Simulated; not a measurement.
Question: WS2 in space group P6_3/mmc (No. 194; W on 2c, S on 4f) is relaxed with r²SCAN in a plane-wave PAW code. What lattice parameters of the conventional cell result?

Answer: a = 3.182 Å, c = 13.066 Å.

Question: Give the free coordinates with the occupied sites.

Answer: In one choice of origin and axes:

```csv
atom,site,symmetry,x,y,z
W,2c,-6m2,0.3333,0.6667,0.2500
S,4f,3m.,0.6667,0.3333,0.1306
```

Question: Is it a metal or does it have a gap at this level?

Answer: A gap of 1.37 eV, indirect.

Measured, for comparison: gap (eV) 1.35 [bulk 2H; room temperature; as given in Carlos M. O. Bastos, Rafael Besse, Juarez L. F. Da Silva et al., Physical Review Materials (2019), arXiv:1903.08112] against 1.37 (no spin–orbit coupling); a (Å) 3.153 [room temperature; 300 K; as given in arXiv:1605.07067] against 3.182; c (Å) 12.323 [room temperature; 300 K; as given in arXiv:1605.07067] against 13.066. The calculation is for a static lattice.

The r²SCAN relaxation kept the symmetry of its start. No spin polarisation was allowed. A crystal of weakly bound layers computed without a dispersion correction: the cell and the soft elastic constants depend strongly on that. Spin–orbit coupling is left out wherever it is not named.

Potentials: the later of the program's two PAW sets.
